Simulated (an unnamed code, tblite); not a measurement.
# The cluster Ti2H2: spin states and exact exchange

Aim: set other spin states of the cluster Ti2H2 against its singlet, on many levels of theory.

Computed with the unnamed code, Gaussian basis. Level: as each input shows.

Levels to be run: triplet, relaxed (GFN1-xTB, GFN2-xTB, PBE0-D4/def2-TZVP, PBE-D4/def2-TZVP, r2SCAN-D4/def2-TZVP, HSE06-D4/def2-TZVP, PBE-QIDH/def2-TZVP, B2PLYP/def2-TZVP, revPBE-D4/def2-TZVP, HF/STO-3G, CCSD(T)/def2-TZVPP, MP2/def2-TZVP, RPA/def2-TZVP); quintet, relaxed (GFN1-xTB, GFN2-xTB, PBE-D4/def2-TZVP, r2SCAN-D4/def2-TZVP, HSE06-D4/def2-TZVP, PBE-QIDH/def2-TZVP, B2PLYP/def2-TZVP, revPBE-D4/def2-TZVP, HF/STO-3G, CCSD(T)/def2-TZVPP, MP2/def2-TZVP, RPA/def2-TZVP); broken-symmetry singlet, at the geometry of the singlet (PBE0-D4/def2-TZVP, PBE-D4/def2-TZVP, r2SCAN-D4/def2-TZVP); the singlet's energies come from earlier runs.

3 further runs of the same task are left out: 3 that didn't finish. Runs told in other sessions of the task aren't counted.

### Step 1. The structure

The geometry is that of the singlet, from an earlier relaxation (r2SCAN-D4/def2-TZVP). At that level it is the lowest of the isomers that a small search found.

4 atoms, charge 0, spin multiplicity 1.

Atoms are counted from 1 here; the program's logs count them from 0.

Bond lengths: Ti1–Ti2 1.892 Å, Ti1–H4 1.743 Å, Ti2–H3 1.743 Å. Angles: Ti2–Ti1–H4 179.9°, Ti1–Ti2–H3 179.9°.

No spin-orbit coupling is included.

### Step 2. Relaxing the triplet

Input file in.yaml:

```yaml
crystal:
  periodic: [false, false, false]
  atoms:
    - {symbol: Ti, position_ang: [-0.549512, 0.550730, -0.537916]}
    - {symbol: Ti, position_ang: [0.549292, -0.550767, 0.538092]}
    - {symbol: H, position_ang: [1.563646, -1.565219, 1.527441]}
    - {symbol: H, position_ang: [-1.563436, 1.565266, -1.527616]}
basis:
  gaussian: {orbitals: def2-TZVP}
magnetization: {spin_polarized: true, initial_magnetization: 2}
hamiltonian: {xc: r2scan, dispersion: d4}
scf: {omitted_lower_state_checks: [starts]}
output: {orbitals: {seedname: orbitals}}
relax: {f_tol: 0.02, max_steps: 100}
```

Started as:

```sh
$ dft run in.yaml --threads 4 --pin off --events-out ev --progress --plain --max-ram 3916MiB
```

The program printed, cut to the lines that bear on the results:

```text
Functional definition: r2SCAN
  name "r2SCAN"
  cite "Furness, Kaplan, Ning, Perdew & Sun, J. Phys. Chem. Lett. 11, 8208 (2020) doi:10.1021/acs.jpclett.0c02405"
  cite "Furness, Kaplan, Ning, Perdew & Sun, J. Phys. Chem. Lett. 11, 9248 (2020) doi:10.1021/acs.jpclett.0c03077"
  parent r2scan
[...]
914 factors; their error is unknown
[...]
mean field -46255.94730413 eV, -1699.8747100196 hartree, gradient 9.1e-10 eV, S^2 2.117313; 0 other end points of the search recorded, 0 dependent functions left out
[...]
reference -46255.94733010 eV, -1699.8747109740 hartree; 24, 22 occupied and 78, 80 virtual orbitals, 914 factors
[...]
mean field -46255.97329099 eV, -1699.8756650190 hartree, gradient 3.7e-10 eV, S^2 2.123487; 0 other end points of the search recorded, 0 dependent functions left out
[...]
reference -46255.97331681 eV, -1699.8756659681 hartree; 24, 22 occupied and 78, 80 virtual orbitals, 914 factors
Total energy: -46255.98885767 eV, -1699.8762370841 hartree
Atom 0 at    -0.565055     0.560991    -0.545046 Å, force    -0.015163     0.012516    -0.009685 eV/Å
Atom 1 at     0.556265    -0.562624     0.552352 Å, force     0.016686    -0.012395     0.008876 eV/Å
Atom 2 at     1.591586    -1.588178     1.547095 Å, force    -0.005470     0.003416    -0.001968 eV/Å
Atom 3 at    -1.582806     1.589821    -1.554401 Å, force     0.003948    -0.003537     0.002777 eV/Å
Dipole moment:     0.012202     0.001947    -0.010123 e Å
Checks for a lower state left out: starts
```

Run time: 3.9 min. Hardware: 4 threads of Arm Neoverse V1, shared host.

Along the way:

```
step  energy from step 1 (eV)  largest force component (eV/Å)
   1                   0.0000                          0.5349
   2                  -0.0252                          0.0775
   3                  -0.0259                          0.0167
```

Distances of close pairs at the start and the end, largest changes first:

```
   bond  before (Å)  after (Å)  change (Å)
Ti1–Ti2       1.892      1.930      +0.038
 Ti2–H3       1.743      1.764      +0.022
 Ti1–H4       1.743      1.764      +0.022
```

### Step 3. Triplet, GFN1-xTB

Tight binding, by tblite at 300 K electronic temperature and without a spin-polarisation term:

```python
tblite.interface.Calculator('GFN1-xTB', numbers, positions, charge=0, uhf=2).singlepoint()
```

Energy -94.5429 eV.

### Step 4. Triplet, GFN2-xTB

Tight binding, by tblite at 300 K electronic temperature and without a spin-polarisation term:

```python
tblite.interface.Calculator('GFN2-xTB', numbers, positions, charge=0, uhf=2).singlepoint()
```

Energy -101.8345 eV.

### Step 5. Triplet, PBE0-D4/def2-TZVP

start.molden holds the orbitals of an earlier run on this state, given as this run's starting guess.

Input file in.yaml:

```yaml
crystal:
  periodic: [false, false, false]
  atoms:
    - {symbol: Ti, position_ang: [-0.565055, 0.560991, -0.545046]}
    - {symbol: Ti, position_ang: [0.556265, -0.562624, 0.552352]}
    - {symbol: H, position_ang: [1.591586, -1.588178, 1.547095]}
    - {symbol: H, position_ang: [-1.582806, 1.589821, -1.554401]}
basis:
  gaussian: {orbitals: def2-TZVP, initial_orbitals: start.molden}
magnetization: {spin_polarized: true, initial_magnetization: 2}
hamiltonian: {xc: pbe0, dispersion: d4}
output: {orbitals: {seedname: orbitals}}
```

Same command.

The program printed, cut to the lines that bear on the results:

```text
Functional definition: PBE0
  name "PBE0"
  cite "Adamo & Barone, J. Chem. Phys. 110, 6158 (1999) doi:10.1063/1.478522"
  cite "Perdew, Burke & Ernzerhof, Phys. Rev. Lett. 77, 3865 (1996) doi:10.1103/PhysRevLett.77.3865"
  parent pbe
[...]
904 factors; integrals over basis functions are off by at most 6.4e-4 eV
[...]
mean field -46246.04910128 eV, -1699.5109577743 hartree, gradient 8.8e-6 eV, S^2 2.022633; 7 other end points of the search recorded, 0 dependent functions left out
reference -46246.04913792 eV, -1699.5109591206 hartree; 24, 22 occupied and 78, 80 virtual orbitals, 904 factors
Total energy: -46246.11272167 eV, -1699.5132957802 hartree
```

It took 30 s on 4 threads of Arm Neoverse V1, shared host.

Report: HOMO -5.16 eV, LUMO -3.26 eV (over both spins); ⟨S²⟩ 2.023 (pure: 2.00).

### Step 6. Triplet, PBE-D4/def2-TZVP

in.yaml, as its differences from that of step 5:

```diff
@@ -10,3 +10,4 @@
 magnetization: {spin_polarized: true, initial_magnetization: 2}
-hamiltonian: {xc: pbe0, dispersion: d4}
+hamiltonian: {xc: pbe, dispersion: d4}
+scf: {omitted_lower_state_checks: [starts]}
 output: {orbitals: {seedname: orbitals}}
```

Same command.

The program printed, cut to the lines that bear on the results:

```text
Functional definition: PBE
  name "PBE"
  cite "Perdew, Burke & Ernzerhof, Phys. Rev. Lett. 77, 3865 (1996) doi:10.1103/PhysRevLett.77.3865"
  parent pbe
[...]
914 factors; their error is unknown
[...]
mean field -46245.95432477 eV, -1699.5074748017 hartree, gradient 1.4e-7 eV, S^2 2.042653; 0 other end points of the search recorded, 0 dependent functions left out
reference -46245.95437190 eV, -1699.5074765335 hartree; 24, 22 occupied and 78, 80 virtual orbitals, 914 factors
Total energy: -46246.02879499 eV, -1699.5102115315 hartree
Checks for a lower state left out: starts
```

It took 2 min on 4 threads of Arm Neoverse V1, shared host.

Report: HOMO -4.26 eV, LUMO -4.27 eV (over both spins; with the spin held, an empty level of the minority spin lies below the top filled one); ⟨S²⟩ 2.043 (pure: 2.00).

### Step 7. Triplet, r2SCAN-D4/def2-TZVP

in.yaml, as its differences from that of step 6:

```diff
@@ -10,3 +10,3 @@
 magnetization: {spin_polarized: true, initial_magnetization: 2}
-hamiltonian: {xc: pbe, dispersion: d4}
+hamiltonian: {xc: r2scan, dispersion: d4}
 scf: {omitted_lower_state_checks: [starts]}
```

The command is unchanged.

The program printed, cut to the lines that bear on the results:

```text
Functional definition: r2SCAN
  name "r2SCAN"
  cite "Furness, Kaplan, Ning, Perdew & Sun, J. Phys. Chem. Lett. 11, 8208 (2020) doi:10.1021/acs.jpclett.0c02405"
  cite "Furness, Kaplan, Ning, Perdew & Sun, J. Phys. Chem. Lett. 11, 9248 (2020) doi:10.1021/acs.jpclett.0c03077"
  parent r2scan
[...]
914 factors; their error is unknown
[...]
mean field -46255.97308440 eV, -1699.8756574270 hartree, gradient 8.0e-6 eV, S^2 2.121980; 0 other end points of the search recorded, 0 dependent functions left out
reference -46255.97311024 eV, -1699.8756583767 hartree; 24, 22 occupied and 78, 80 virtual orbitals, 914 factors
Total energy: -46255.98865110 eV, -1699.8762294927 hartree
Checks for a lower state left out: starts
```

Run time: 30 s. Hardware: 4 threads of Arm Neoverse V1, shared host.

HOMO -4.49 eV, LUMO -3.70 eV (over both spins); ⟨S²⟩ 2.122 (pure: 2.00).

### Step 8. Triplet, HSE06-D4/def2-TZVP

in.yaml, as its differences from that of step 7:

```diff
@@ -10,3 +10,3 @@
 magnetization: {spin_polarized: true, initial_magnetization: 2}
-hamiltonian: {xc: r2scan, dispersion: d4}
+hamiltonian: {xc: hse06, dispersion: d4}
 scf: {omitted_lower_state_checks: [starts]}
```

Same command.

The program printed, cut to the lines that bear on the results:

```text
Functional definition: HSE06
  name "HSE06"
  cite "Heyd, Scuseria & Ernzerhof, J. Chem. Phys. 118, 8207 (2003) doi:10.1063/1.1564060"
  cite "Krukau, Vydrov, Izmaylov & Scuseria, J. Chem. Phys. 125, 224106 (2006) doi:10.1063/1.2404663"
  cite "Heyd & Scuseria, J. Chem. Phys. 120, 7274 (2004) doi:10.1063/1.1668634"
  cite "Ernzerhof & Perdew, J. Chem. Phys. 109, 3313 (1998) doi:10.1063/1.476928"
[...]
904 factors; integrals over basis functions are off by at most 6.4e-4 eV
75 factors; integrals over basis functions are off by at most 3.8e-6 eV
[...]
mean field -46245.60805940 eV, -1699.4947497841 hartree, gradient 6.3e-6 eV, S^2 2.022240; 0 other end points of the search recorded, 0 dependent functions left out
reference -46245.60810821 eV, -1699.4947515777 hartree; 24, 22 occupied and 78, 80 virtual orbitals, 904 factors
Total energy: -46245.66923022 eV, -1699.4969977700 hartree
Checks for a lower state left out: starts
```

Run time: 17 s. Hardware: 4 threads of Arm Neoverse V1, shared host.

From the report: HOMO -4.76 eV, LUMO -3.63 eV (over both spins); ⟨S²⟩ 2.022 (pure: 2.00).

### Step 9. Triplet, PBE-QIDH/def2-TZVP

in.yaml, as its differences from that of step 8:

```diff
@@ -10,4 +10,3 @@
 magnetization: {spin_polarized: true, initial_magnetization: 2}
-hamiltonian: {xc: hse06, dispersion: d4}
+hamiltonian: {xc: {name: PBE-QIDH}}
 scf: {omitted_lower_state_checks: [starts]}
-output: {orbitals: {seedname: orbitals}}
```

Launched as before.

The program printed, cut to the lines that bear on the results:

```text
Functional definition: PBE-QIDH
  name "PBE-QIDH"
  cite "Brémond, Sancho-García, Pérez-Jiménez & Adamo, J. Chem. Phys. 141, 031101 (2014) doi:10.1063/1.4890314"
  cite "Perdew, Burke & Ernzerhof, Phys. Rev. Lett. 77, 3865 (1996) doi:10.1103/PhysRevLett.77.3865"
[...]
904 factors; integrals over basis functions are off by at most 6.4e-4 eV
[...]
mean field -46230.77904018 eV, -1698.9497933793 hartree, gradient 2.3e-10 eV, S^2 2.916218; 0 other end points of the search recorded, 0 dependent functions left out
10 core orbitals not correlated: weight in the atoms' cores, before any rotation towards them, 1.000 or more for the frozen orbitals, at most 0.000 for the correlated occupied ones
reference -46230.77905529 eV, -1698.9497939345 hartree; 14, 12 occupied and 78, 80 virtual orbitals, 904 factors
second order -20.88971533 eV of doubles, -0.00000000 eV of singles
Total energy: -46237.74229374 eV, -1699.2056882275 hartree
Checks for a lower state left out: starts
```

Run time: 64 s. Hardware: 4 threads of Arm Neoverse V1, shared host.

⟨S²⟩ 2.916 (pure: 2.00). Doubts: spin contamination.

### Step 10. Triplet, B2PLYP/def2-TZVP

in.yaml, as its differences from that of step 9:

```diff
@@ -10,3 +10,3 @@
 magnetization: {spin_polarized: true, initial_magnetization: 2}
-hamiltonian: {xc: {name: PBE-QIDH}}
+hamiltonian: {xc: {name: B2PLYP}}
 scf: {omitted_lower_state_checks: [starts]}
```

Same command.

The program printed, cut to the lines that bear on the results:

```text
Functional definition: B2PLYP
  name "B2PLYP"
  cite "Grimme, J. Chem. Phys. 124, 034108 (2006) doi:10.1063/1.2148954"
  cite "Becke, Phys. Rev. A 38, 3098 (1988) doi:10.1103/PhysRevA.38.3098"
  cite "Lee, Yang & Parr, Phys. Rev. B 37, 785 (1988) doi:10.1103/PhysRevB.37.785"
[...]
904 factors; integrals over basis functions are off by at most 6.4e-4 eV
[...]
mean field -46240.08372055 eV, -1699.2917340759 hartree, gradient 2.3e-10 eV, S^2 2.549089; 0 other end points of the search recorded, 0 dependent functions left out
10 core orbitals not correlated: weight in the atoms' cores, before any rotation towards them, 1.000 or more for the frozen orbitals, at most 0.000 for the correlated occupied ones
reference -46240.08386737 eV, -1699.2917394712 hartree; 14, 12 occupied and 78, 80 virtual orbitals, 904 factors
second order -24.99900360 eV of doubles, -0.00000000 eV of singles
Total energy: -46246.83359834 eV, -1699.5397875093 hartree
Checks for a lower state left out: starts
```

Wall time 2.1 min (4 threads of Arm Neoverse V1, shared host).

⟨S²⟩ 2.549 (pure: 2.00). Doubts: spin contamination.

### Step 11. Triplet, revPBE-D4/def2-TZVP

in.yaml, as its differences from that of step 10:

```diff
@@ -10,3 +10,4 @@
 magnetization: {spin_polarized: true, initial_magnetization: 2}
-hamiltonian: {xc: {name: B2PLYP}}
+hamiltonian: {xc: {name: revPBE}, dispersion: d4}
 scf: {omitted_lower_state_checks: [starts]}
+output: {orbitals: {seedname: orbitals}}
```

Launched as before.

The program printed, cut to the lines that bear on the results:

```text
Functional definition: revPBE
  name "revPBE"
  cite "Zhang & Yang, Phys. Rev. Lett. 80, 890 (1998) doi:10.1103/PhysRevLett.80.890"
  cite "Perdew, Burke & Ernzerhof, Phys. Rev. Lett. 77, 3865 (1996) doi:10.1103/PhysRevLett.77.3865"
[...]
914 factors; their error is unknown
[...]
mean field -46252.87580256 eV, -1699.7618344187 hartree, gradient 7.6e-8 eV, S^2 2.037872; 0 other end points of the search recorded, 0 dependent functions left out
reference -46252.87586126 eV, -1699.7618365762 hartree; 24, 22 occupied and 78, 80 virtual orbitals, 914 factors
Total energy: -46253.04521786 eV, -1699.7680603164 hartree
Checks for a lower state left out: starts
```

Run time: 95 s. Hardware: 4 threads of Arm Neoverse V1, shared host.

HOMO -4.19 eV, LUMO -4.11 eV (over both spins); ⟨S²⟩ 2.038 (pure: 2.00).

### Step 12. Triplet, HF/STO-3G

in.yaml, as its differences from that of step 11:

```diff
@@ -8,5 +8,5 @@
 basis:
-  gaussian: {orbitals: def2-TZVP, initial_orbitals: start.molden}
+  gaussian: {orbitals: STO-3G}
 magnetization: {spin_polarized: true, initial_magnetization: 2}
-hamiltonian: {xc: {name: revPBE}, dispersion: d4}
+hamiltonian: {xc: hf}
 scf: {omitted_lower_state_checks: [starts]}
```

The command is unchanged.

The program printed, cut to the lines that bear on the results:

```text
Functional definition: HF
  name "HF"
  cite "Fock, Z. Phys. 61, 126 (1930) doi:10.1007/BF01340294"
  parent pbe
[...]
507 factors; integrals over basis functions are off by at most 2.1e-4 eV
[...]
mean field -45723.82864056 eV, -1680.3197098163 hartree, gradient 7.8e-7 eV, S^2 2.145856; 0 other end points of the search recorded, 0 dependent functions left out
reference -45723.82864056 eV, -1680.3197098163 hartree; 24, 22 occupied and 14, 16 virtual orbitals, 507 factors
Total energy: -45723.82864056 eV, -1680.3197098163 hartree
Checks for a lower state left out: starts
```

Run time: 2.2 s. Hardware: 4 threads of Arm Neoverse V1, shared host.

From the report: HOMO -4.00 eV, LUMO 5.42 eV (over both spins); ⟨S²⟩ 2.146 (pure: 2.00).

### Step 13. Triplet, CCSD(T)/def2-TZVPP

in.yaml, as its differences from that of step 12:

```diff
@@ -8,6 +8,6 @@
 basis:
-  gaussian: {orbitals: STO-3G}
+  gaussian: {orbitals: def2-TZVPP, initial_orbitals: start.molden}
 magnetization: {spin_polarized: true, initial_magnetization: 2}
-hamiltonian: {xc: hf}
-scf: {omitted_lower_state_checks: [starts]}
+correlation: {method: ccsd_t}
+scf: {omitted_lower_state_checks: [starts, cluster_reference]}
 output: {orbitals: {seedname: orbitals}}
```

The command is unchanged.

The program printed, cut to the lines that bear on the results:

```text
Functional definition: HF
  name "HF"
  cite "Fock, Z. Phys. 61, 126 (1930) doi:10.1007/BF01340294"
  parent pbe
[...]
1032 factors; integrals over basis functions are off by at most 6.4e-4 eV
[...]
mean field -46199.39166560 eV, -1697.7963286385 hartree, gradient 9.0e-10 eV, S^2 3.383198; 0 other end points of the search recorded, 0 dependent functions left out
[...]
reference -46199.39166560 eV, -1697.7963286385 hartree; 14, 12 occupied and 132, 134 virtual orbitals, 1032 factors
second order -19.49997463 eV of doubles, -0.00000000 eV of singles
cycle   1  -19.78684772 eV  change   -2.9e-1 eV  update   1.9e-1
[...]
cycle  41  -21.85459093 eV  change   -1.2e-5 eV  update   4.1e-6
perturbative correction -1.47105267 eV, -0.0540601886 hartree
Total energy: -46222.71730921 eV, -1698.6535302302 hartree
Checks for a lower state left out: starts, cluster_reference
```

It took 4 min on 4 threads of Arm Neoverse V1, shared host; peak memory 2.9 GiB.

From the report: Hartree-Fock HOMO -7.99 eV, LUMO 0.01 eV (over both spins); ⟨S²⟩ 3.383 (pure: 2.00); T1 0.113. Doubts: large T1 diagnostic, spin contamination.

(Part 1 of 3 ends here.)
